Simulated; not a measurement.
# AlH2O (quartet): PBE, r2SCAN, PBE0, B3LYP, CAM-B3LYP over vertical spin and charge gaps and displaced geometries, cc-pVDZ

Aim: run AlH2O (quartet) with these functionals over vertical spin and charge gaps and displaced geometries, and hold them against the top wave-function level at the same points.

Method: cc-pVDZ, all electrons in the functionals; program: unnamed code, Gaussian basis.

The runs, in order: PBE, r2SCAN, PBE0, B3LYP, CAM-B3LYP, at charge 0, quartet; charge 0, doublet; charge 0, sextet; charge 1, triplet; charge 1, quintet; displaced geometry v1; displaced geometry v2 (not every functional at every point).

37 further runs of the same task are left out: 16 for a known fault of the program, 10 that didn't finish, 11 set aside as unsound or not needed.

**1. The geometry**

The geometry is a PBE0/def2-TZVP stationary point (not a proven minimum).

4 atoms, charge 0, spin multiplicity 4.

Atoms are counted from 1 here; the program's logs count them from 0.

Bond lengths: Al1–O2 1.747 Å, Al1–H3 1.777 Å, Al1–H4 1.777 Å. Angles: O2–Al1–H3 65.9°, O2–Al1–H4 65.9°, H3–Al1–H4 131.8°.

No dispersion term is added. B3LYP takes the VWN-RPA correlation.

The geometry shown and the zero of energy belong to the point charge 0, quartet. The yardstick, UCCSDT(Q), and other wave-function levels (R restricted, U unrestricted, valence and pair active spaces) come from earlier runs.

**2. PBE, charge 0, quartet**

in.yaml reads:

```yaml
crystal:
  periodic: [false, false, false]
  atoms:
    - {symbol: Al, position_ang: [0.000000, 0.000000, 0.653528]}
    - {symbol: O, position_ang: [0.000000, 0.000000, -1.093006]}
    - {symbol: H, position_ang: [0.000000, -1.622098, -0.072304]}
    - {symbol: H, position_ang: [0.000000, 1.622098, -0.072304]}
basis:
  gaussian: {orbitals: cc-pVDZ}
magnetization: {spin_polarized: true, initial_magnetization: 3}
hamiltonian: {xc: {name: PBE}}
output: {orbitals: {seedname: orbitals}}
```

On the command line:

```console
> dft run in.yaml --threads 1 --pin off --events-out ev --progress --plain --max-ram 2393MiB
```

Output (excerpt; [...] marks lines left out):

```text
Functional definition: PBE
  name "PBE"
  cite "Perdew, Burke & Ernzerhof, Phys. Rev. Lett. 77, 3865 (1996) doi:10.1103/PhysRevLett.77.3865"
  parent pbe
[...]
504 factors; their error is unknown
[...]
mean field -8664.94353540 eV, -318.4308016164 hartree, gradient 5.5e-6 eV, S^2 3.759944; 3 other end points of the search recorded, 0 dependent functions left out
reference -8664.94357171 eV, -318.4308029506 hartree; 13, 10 occupied and 29, 32 virtual orbitals, 504 factors
Total energy: -8664.94357171 eV, -318.4308029506 hartree
```

It took 1.6 s on 1 thread of Arm Neoverse V2, shared host.

From the report: ⟨S²⟩ of the determinant 3.760 (pure quartet: 3.75).

**3. PBE, charge 0, doublet**

in.yaml, as its differences from that of step 2:

```diff
@@ -9,3 +9,3 @@
   gaussian: {orbitals: cc-pVDZ}
-magnetization: {spin_polarized: true, initial_magnetization: 3}
+magnetization: {spin_polarized: true, initial_magnetization: 1}
 hamiltonian: {xc: {name: PBE}}
```

The command is unchanged.

Output (excerpt; [...] marks lines left out):

```text
Functional definition: PBE
  name "PBE"
  cite "Perdew, Burke & Ernzerhof, Phys. Rev. Lett. 77, 3865 (1996) doi:10.1103/PhysRevLett.77.3865"
  parent pbe
[...]
504 factors; their error is unknown
[...]
mean field -8666.24799950 eV, -318.4787397879 hartree, gradient 1.4e-5 eV, S^2 0.798873; 8 other end points of the search recorded, 0 dependent functions left out
reference -8666.24803316 eV, -318.4787410246 hartree; 12, 11 occupied and 30, 31 virtual orbitals, 504 factors
Total energy: -8666.24803316 eV, -318.4787410246 hartree
```

Wall time 3.9 s (1 thread of Arm Neoverse V2, shared host).

From the report: ⟨S²⟩ of the determinant 0.799 (pure doublet: 0.75).

From charge 0, quartet: -1.304 eV.

**4. PBE, charge 0, sextet**

in.yaml, as its differences from that of step 3:

```diff
@@ -9,3 +9,3 @@
   gaussian: {orbitals: cc-pVDZ}
-magnetization: {spin_polarized: true, initial_magnetization: 1}
+magnetization: {spin_polarized: true, initial_magnetization: 5}
 hamiltonian: {xc: {name: PBE}}
```

The command is unchanged.

Output (excerpt; [...] marks lines left out):

```text
Functional definition: PBE
  name "PBE"
  cite "Perdew, Burke & Ernzerhof, Phys. Rev. Lett. 77, 3865 (1996) doi:10.1103/PhysRevLett.77.3865"
  parent pbe
[...]
504 factors; their error is unknown
[...]
mean field -8660.31909314 eV, -318.2608564976 hartree, gradient 1.5e-5 eV, S^2 8.755126; 4 other end points of the search recorded, 0 dependent functions left out
reference -8660.31913146 eV, -318.2608579060 hartree; 14, 9 occupied and 28, 33 virtual orbitals, 504 factors
Total energy: -8660.31913146 eV, -318.2608579060 hartree
```

It took 1.6 s on 1 thread of Arm Neoverse V2, shared host.

From the report: ⟨S²⟩ of the determinant 8.755 (pure sextet: 8.75).

From charge 0, quartet: +4.624 eV.

**5. PBE, charge 1, triplet**

in.yaml, as its differences from that of step 4:

```diff
@@ -9,3 +9,4 @@
   gaussian: {orbitals: cc-pVDZ}
-magnetization: {spin_polarized: true, initial_magnetization: 5}
+total_charge: 1
+magnetization: {spin_polarized: true, initial_magnetization: 2}
 hamiltonian: {xc: {name: PBE}}
```

The command is unchanged.

Output (excerpt; [...] marks lines left out):

```text
Functional definition: PBE
  name "PBE"
  cite "Perdew, Burke & Ernzerhof, Phys. Rev. Lett. 77, 3865 (1996) doi:10.1103/PhysRevLett.77.3865"
  parent pbe
[...]
504 factors; their error is unknown
[...]
mean field -8656.84062598 eV, -318.1330251876 hartree, gradient 2.4e-5 eV, S^2 2.008029; 11 other end points of the search recorded, 0 dependent functions left out
reference -8656.84066092 eV, -318.1330264716 hartree; 12, 10 occupied and 30, 32 virtual orbitals, 504 factors
Total energy: -8656.84066092 eV, -318.1330264716 hartree
```

Run time: 4 s. Hardware: 1 thread of Arm Neoverse V2, shared host.

From the report: ⟨S²⟩ of the determinant 2.008 (pure triplet: 2.00).

From charge 0, quartet: +8.103 eV.

**6. PBE, charge 1, quintet**

in.yaml, as its differences from that of step 5:

```diff
@@ -10,3 +10,3 @@
 total_charge: 1
-magnetization: {spin_polarized: true, initial_magnetization: 2}
+magnetization: {spin_polarized: true, initial_magnetization: 4}
 hamiltonian: {xc: {name: PBE}}
```

Launched as before.

Output (excerpt; [...] marks lines left out):

```text
Functional definition: PBE
  name "PBE"
  cite "Perdew, Burke & Ernzerhof, Phys. Rev. Lett. 77, 3865 (1996) doi:10.1103/PhysRevLett.77.3865"
  parent pbe
[...]
504 factors; their error is unknown
[...]
mean field -8654.01429875 eV, -318.0291595776 hartree, gradient 8.0e-6 eV, S^2 6.006906; 4 other end points of the search recorded, 0 dependent functions left out
reference -8654.01433745 eV, -318.0291609998 hartree; 13, 9 occupied and 29, 33 virtual orbitals, 504 factors
Total energy: -8654.01433745 eV, -318.0291609998 hartree
```

Run time: 1.8 s. Hardware: 1 thread of Arm Neoverse V2, shared host.

From the report: ⟨S²⟩ of the determinant 6.007 (pure quintet: 6.00).

From charge 0, quartet: +10.929 eV.

**7. PBE, displaced geometry v1**

in.yaml reads:

```yaml
crystal:
  periodic: [false, false, false]
  atoms:
    - {symbol: Al, position_ang: [0.000487, 0.005213, 0.659235]}
    - {symbol: O, position_ang: [-0.000346, -0.010930, -1.098452]}
    - {symbol: H, position_ang: [0.047618, -1.573718, -0.120363]}
    - {symbol: H, position_ang: [-0.055159, 1.607664, -0.090561]}
basis:
  gaussian: {orbitals: cc-pVDZ}
magnetization: {spin_polarized: true, initial_magnetization: 3}
hamiltonian: {xc: {name: PBE}}
output: {orbitals: {seedname: orbitals}}
```

The command is unchanged.

Output (excerpt; [...] marks lines left out):

```text
Functional definition: PBE
  name "PBE"
  cite "Perdew, Burke & Ernzerhof, Phys. Rev. Lett. 77, 3865 (1996) doi:10.1103/PhysRevLett.77.3865"
  parent pbe
[...]
504 factors; their error is unknown
[...]
mean field -8664.93528656 eV, -318.4304984771 hartree, gradient 6.1e-5 eV, S^2 3.759562; 1 other end points of the search recorded, 0 dependent functions left out
reference -8664.93532306 eV, -318.4304998182 hartree; 13, 10 occupied and 29, 32 virtual orbitals, 504 factors
Total energy: -8664.93532306 eV, -318.4304998182 hartree
```

Run time: 1.1 s. Hardware: 1 thread of Arm Neoverse V2, shared host.

From the report: ⟨S²⟩ of the determinant 3.760 (pure quartet: 3.75).

From charge 0, quartet: +0.008 eV.

**8. PBE, displaced geometry v2**

in.yaml reads:

```yaml
crystal:
  periodic: [false, false, false]
  atoms:
    - {symbol: Al, position_ang: [0.060716, -0.000662, 0.648845]}
    - {symbol: O, position_ang: [-0.104158, 0.007712, -1.086095]}
    - {symbol: H, position_ang: [-0.027538, -1.646810, -0.073574]}
    - {symbol: H, position_ang: [0.055571, 1.542116, -0.055360]}
basis:
  gaussian: {orbitals: cc-pVDZ}
magnetization: {spin_polarized: true, initial_magnetization: 3}
hamiltonian: {xc: {name: PBE}}
output: {orbitals: {seedname: orbitals}}
```

Launched as before.

Output (excerpt; [...] marks lines left out):

```text
Functional definition: PBE
  name "PBE"
  cite "Perdew, Burke & Ernzerhof, Phys. Rev. Lett. 77, 3865 (1996) doi:10.1103/PhysRevLett.77.3865"
  parent pbe
[...]
504 factors; their error is unknown
[...]
mean field -8664.90278672 eV, -318.4293041301 hartree, gradient 3.7e-5 eV, S^2 3.759506; 3 other end points of the search recorded, 0 dependent functions left out
reference -8664.90282327 eV, -318.4293054731 hartree; 13, 10 occupied and 29, 32 virtual orbitals, 504 factors
Total energy: -8664.90282327 eV, -318.4293054731 hartree
```

Wall time 1.1 s (1 thread of Arm Neoverse V2, shared host).

From the report: ⟨S²⟩ of the determinant 3.760 (pure quartet: 3.75).

From charge 0, quartet: +0.041 eV.

**9. r2SCAN, charge 0, quartet**

in.yaml reads:

```yaml
crystal:
  periodic: [false, false, false]
  atoms:
    - {symbol: Al, position_ang: [0.000000, 0.000000, 0.653528]}
    - {symbol: O, position_ang: [0.000000, 0.000000, -1.093006]}
    - {symbol: H, position_ang: [0.000000, -1.622098, -0.072304]}
    - {symbol: H, position_ang: [0.000000, 1.622098, -0.072304]}
basis:
  gaussian: {orbitals: cc-pVDZ}
magnetization: {spin_polarized: true, initial_magnetization: 3}
hamiltonian: {xc: {name: r2SCAN}}
output: {forces: true}
```

Launched as before.

Output:

```text
Functional definition: r2SCAN
  name "r2SCAN"
  cite "Furness, Kaplan, Ning, Perdew & Sun, J. Phys. Chem. Lett. 11, 8208 (2020) doi:10.1021/acs.jpclett.0c02405"
  cite "Furness, Kaplan, Ning, Perdew & Sun, J. Phys. Chem. Lett. 11, 9248 (2020) doi:10.1021/acs.jpclett.0c03077"
  parent r2scan
  parameter k0 = 0.174
  parameter k1 = 0.065
  parameter a1 = 4.9479
  exchange = r2scan_x(k0 = k0, k1 = k1, a1 = a1)
  correlation = r2scan_c
504 factors; their error is unknown
mean field evaluation 1: about -8664.4071 eV, gradient 3.3e1 eV
mean field evaluation 2: about -8557.6832 eV, gradient 1.1e2 eV
mean field evaluation 4: about -8668.7260 eV, gradient 9.6e0 eV
mean field evaluation 8: about -8669.2170 eV, gradient 1.3e-1 eV
mean field evaluation 16: about -8669.1872 eV, gradient 1.0e-4 eV
mean field evaluation 32: about -8668.6678 eV, gradient 1.9e0 eV
mean field -8669.18718877 eV, -318.5867530011 hartree, gradient 1.9e-5 eV, S^2 3.775063; 4 other end points of the search recorded, 0 dependent functions left out
the calculation of the forces begins
reference -8669.18720260 eV, -318.5867535093 hartree; 13, 10 occupied and 29, 32 virtual orbitals, 504 factors
Total energy: -8669.18720260 eV, -318.5867535093 hartree
Atom 0 at     0.000000     0.000000     0.653528 Å, force    -0.000000     0.000000     0.790134 eV/Å
Atom 1 at     0.000000     0.000000    -1.093006 Å, force    -0.000000     0.000000    -0.776525 eV/Å
Atom 2 at     0.000000    -1.622098    -0.072304 Å, force     0.000000    -0.231221    -0.006805 eV/Å
Atom 3 at     0.000000     1.622098    -0.072304 Å, force     0.000000     0.231221    -0.006805 eV/Å
Dipole moment:     0.000000     0.000000     0.459157 e Å
```

It took 4.7 s on 1 thread of Arm Neoverse V2, shared host.

From the report: ⟨S²⟩ of the determinant 3.775 (pure quartet: 3.75).

**10. r2SCAN, charge 0, doublet**

in.yaml, as its differences from that of step 9:

```diff
@@ -9,4 +9,3 @@
   gaussian: {orbitals: cc-pVDZ}
-magnetization: {spin_polarized: true, initial_magnetization: 3}
+magnetization: {spin_polarized: true, initial_magnetization: 1}
 hamiltonian: {xc: {name: r2SCAN}}
-output: {forces: true}
```

The command is unchanged.

Output (excerpt; [...] marks lines left out):

```text
Functional definition: r2SCAN
  name "r2SCAN"
  cite "Furness, Kaplan, Ning, Perdew & Sun, J. Phys. Chem. Lett. 11, 8208 (2020) doi:10.1021/acs.jpclett.0c02405"
  cite "Furness, Kaplan, Ning, Perdew & Sun, J. Phys. Chem. Lett. 11, 9248 (2020) doi:10.1021/acs.jpclett.0c03077"
  parent r2scan
[...]
504 factors; their error is unknown
[...]
mean field -8670.32898798 eV, -318.6287133482 hartree, gradient 1.7e-5 eV, S^2 0.922779; 3 other end points of the search recorded, 0 dependent functions left out
reference -8670.32900114 eV, -318.6287138318 hartree; 12, 11 occupied and 30, 31 virtual orbitals, 504 factors
Total energy: -8670.32900114 eV, -318.6287138318 hartree
```

Run time: 2.9 s. Hardware: 1 thread of Arm Neoverse V2, shared host.

From the report: ⟨S²⟩ of the determinant 0.923 (pure doublet: 0.75).

From charge 0, quartet: -1.142 eV.

**11. r2SCAN, charge 0, sextet**

in.yaml, as its differences from that of step 10:

```diff
@@ -9,3 +9,3 @@
   gaussian: {orbitals: cc-pVDZ}
-magnetization: {spin_polarized: true, initial_magnetization: 1}
+magnetization: {spin_polarized: true, initial_magnetization: 5}
 hamiltonian: {xc: {name: r2SCAN}}
```

Same command.

Output (excerpt; [...] marks lines left out):

```text
Functional definition: r2SCAN
  name "r2SCAN"
  cite "Furness, Kaplan, Ning, Perdew & Sun, J. Phys. Chem. Lett. 11, 8208 (2020) doi:10.1021/acs.jpclett.0c02405"
  cite "Furness, Kaplan, Ning, Perdew & Sun, J. Phys. Chem. Lett. 11, 9248 (2020) doi:10.1021/acs.jpclett.0c03077"
  parent r2scan
[...]
504 factors; their error is unknown
[...]
mean field -8664.88522451 eV, -318.4286587307 hartree, gradient 2.7e-5 eV, S^2 8.761552; 1 other end points of the search recorded, 0 dependent functions left out
reference -8664.88523890 eV, -318.4286592594 hartree; 14, 9 occupied and 28, 33 virtual orbitals, 504 factors
Total energy: -8664.88523890 eV, -318.4286592594 hartree
```

Wall time 2.1 s (1 thread of Arm Neoverse V2, shared host).

From the report: ⟨S²⟩ of the determinant 8.762 (pure sextet: 8.75).

From charge 0, quartet: +4.302 eV.

**12. r2SCAN, charge 1, triplet**

in.yaml, as its differences from that of step 11:

```diff
@@ -9,3 +9,5 @@
   gaussian: {orbitals: cc-pVDZ}
-magnetization: {spin_polarized: true, initial_magnetization: 5}
+total_charge: 1
+magnetization: {spin_polarized: true, initial_magnetization: 2}
 hamiltonian: {xc: {name: r2SCAN}}
+output: {forces: true}
```

The command is unchanged.

Output:

```text
Functional definition: r2SCAN
  name "r2SCAN"
  cite "Furness, Kaplan, Ning, Perdew & Sun, J. Phys. Chem. Lett. 11, 8208 (2020) doi:10.1021/acs.jpclett.0c02405"
  cite "Furness, Kaplan, Ning, Perdew & Sun, J. Phys. Chem. Lett. 11, 9248 (2020) doi:10.1021/acs.jpclett.0c03077"
  parent r2scan
  parameter k0 = 0.174
  parameter k1 = 0.065
  parameter a1 = 4.9479
  exchange = r2scan_x(k0 = k0, k1 = k1, a1 = a1)
  correlation = r2scan_c
504 factors; their error is unknown
mean field evaluation 1: about -8628.7290 eV, gradient 8.2e1 eV
mean field evaluation 2: about -8380.7554 eV, gradient 1.4e2 eV
mean field evaluation 4: about -8644.0057 eV, gradient 5.2e1 eV
mean field evaluation 8: about -8660.8915 eV, gradient 1.7e0 eV
mean field evaluation 16: about -8660.8804 eV, gradient 1.1e-3 eV
mean field evaluation 32: about -8660.4476 eV, gradient 9.6e-1 eV
mean field -8660.88035823 eV, -318.2814826095 hartree, gradient 3.1e-5 eV, S^2 2.018843; 5 other end points of the search recorded, 0 dependent functions left out
the calculation of the forces begins
reference -8660.88037189 eV, -318.2814831113 hartree; 12, 10 occupied and 30, 32 virtual orbitals, 504 factors
Total energy: -8660.88037189 eV, -318.2814831113 hartree
Atom 0 at     0.000000     0.000000     0.653528 Å, force    -0.000000     0.000000    -0.387703 eV/Å
Atom 1 at     0.000000     0.000000    -1.093006 Å, force     0.000000    -0.000000    -1.616719 eV/Å
Atom 2 at     0.000000    -1.622098    -0.072304 Å, force    -0.000000     0.806113     1.002211 eV/Å
Atom 3 at     0.000000     1.622098    -0.072304 Å, force    -0.000000    -0.806113     1.002211 eV/Å
Dipole moment:     0.000000     0.000000     1.034365 e Å
```

Run time: 5.5 s. Hardware: 1 thread of Arm Neoverse V2, shared host.

From the report: ⟨S²⟩ of the determinant 2.019 (pure triplet: 2.00).

From charge 0, quartet: +8.307 eV.

**13. r2SCAN, charge 1, quintet**

in.yaml, as its differences from that of step 12:

```diff
@@ -10,3 +10,3 @@
 total_charge: 1
-magnetization: {spin_polarized: true, initial_magnetization: 2}
+magnetization: {spin_polarized: true, initial_magnetization: 4}
 hamiltonian: {xc: {name: r2SCAN}}
```

Same command.

Output:

```text
Functional definition: r2SCAN
  name "r2SCAN"
  cite "Furness, Kaplan, Ning, Perdew & Sun, J. Phys. Chem. Lett. 11, 8208 (2020) doi:10.1021/acs.jpclett.0c02405"
  cite "Furness, Kaplan, Ning, Perdew & Sun, J. Phys. Chem. Lett. 11, 9248 (2020) doi:10.1021/acs.jpclett.0c03077"
  parent r2scan
  parameter k0 = 0.174
  parameter k1 = 0.065
  parameter a1 = 4.9479
  exchange = r2scan_x(k0 = k0, k1 = k1, a1 = a1)
  correlation = r2scan_c
504 factors; their error is unknown
mean field evaluation 1: about -8648.5028 eV, gradient 4.7e1 eV
mean field evaluation 2: about -8543.2970 eV, gradient 1.2e2 eV
mean field evaluation 4: about -8658.3312 eV, gradient 5.8e0 eV
mean field evaluation 8: about -8658.4801 eV, gradient 9.9e-2 eV
mean field evaluation 16: about -8657.7304 eV, gradient 7.3e0 eV
mean field -8658.48015085 eV, -318.1932766150 hartree, gradient 2.3e-5 eV, S^2 6.014547; 1 other end points of the search recorded, 0 dependent functions left out
the calculation of the forces begins
reference -8658.48016432 eV, -318.1932771101 hartree; 13, 9 occupied and 29, 33 virtual orbitals, 504 factors
Total energy: -8658.48016432 eV, -318.1932771101 hartree
Atom 0 at     0.000000     0.000000     0.653528 Å, force    -0.000000     0.000000     4.479847 eV/Å
Atom 1 at     0.000000     0.000000    -1.093006 Å, force    -0.000000     0.000000    -3.543937 eV/Å
Atom 2 at     0.000000    -1.622098    -0.072304 Å, force     0.000000    -1.065830    -0.467955 eV/Å
Atom 3 at     0.000000     1.622098    -0.072304 Å, force     0.000000     1.065830    -0.467955 eV/Å
Dipole moment:     0.000000     0.000000     0.477388 e Å
```

It took 2.3 s on 1 thread of Arm Neoverse V2, shared host.

From the report: ⟨S²⟩ of the determinant 6.015 (pure quintet: 6.00).

From charge 0, quartet: +10.707 eV.

**14. r2SCAN, displaced geometry v1**

in.yaml reads:

```yaml
crystal:
  periodic: [false, false, false]
  atoms:
    - {symbol: Al, position_ang: [0.000487, 0.005213, 0.659235]}
    - {symbol: O, position_ang: [-0.000346, -0.010930, -1.098452]}
    - {symbol: H, position_ang: [0.047618, -1.573718, -0.120363]}
    - {symbol: H, position_ang: [-0.055159, 1.607664, -0.090561]}
basis:
  gaussian: {orbitals: cc-pVDZ}
magnetization: {spin_polarized: true, initial_magnetization: 3}
hamiltonian: {xc: {name: r2SCAN}}
output: {forces: true}
```

Same command.

Output:

```text
Functional definition: r2SCAN
  name "r2SCAN"
  cite "Furness, Kaplan, Ning, Perdew & Sun, J. Phys. Chem. Lett. 11, 8208 (2020) doi:10.1021/acs.jpclett.0c02405"
  cite "Furness, Kaplan, Ning, Perdew & Sun, J. Phys. Chem. Lett. 11, 9248 (2020) doi:10.1021/acs.jpclett.0c03077"
  parent r2scan
  parameter k0 = 0.174
  parameter k1 = 0.065
  parameter a1 = 4.9479
  exchange = r2scan_x(k0 = k0, k1 = k1, a1 = a1)
  correlation = r2scan_c
504 factors; their error is unknown
mean field evaluation 1: about -8664.5204 eV, gradient 3.3e1 eV
mean field evaluation 2: about -8561.0689 eV, gradient 1.1e2 eV
mean field evaluation 4: about -8668.7961 eV, gradient 8.8e0 eV
mean field evaluation 8: about -8669.2058 eV, gradient 1.2e-1 eV
mean field evaluation 16: about -8669.1759 eV, gradient 1.2e-4 eV
mean field -8669.17591985 eV, -318.5863388759 hartree, gradient 5.3e-5 eV, S^2 3.774239; 3 other end points of the search recorded, 0 dependent functions left out
the calculation of the forces begins
reference -8669.17593369 eV, -318.5863393844 hartree; 13, 10 occupied and 29, 32 virtual orbitals, 504 factors
Total energy: -8669.17593369 eV, -318.5863393844 hartree
Atom 0 at     0.000487     0.005213     0.659235 Å, force     0.003116     0.016208     0.609992 eV/Å
Atom 1 at    -0.000346    -0.010930    -1.098452 Å, force    -0.001481     0.111912    -0.673378 eV/Å
Atom 2 at     0.047618    -1.573718    -0.120363 Å, force     0.008889    -0.368882     0.063523 eV/Å
Atom 3 at    -0.055159     1.607664    -0.090561 Å, force    -0.010524     0.240762    -0.000137 eV/Å
Dipole moment:     0.000510     0.005008     0.466811 e Å
```

It took 3.2 s on 1 thread of Arm Neoverse V2, shared host.

From the report: ⟨S²⟩ of the determinant 3.774 (pure quartet: 3.75).

From charge 0, quartet: +0.011 eV.

(Continued in part 2 of 3.)
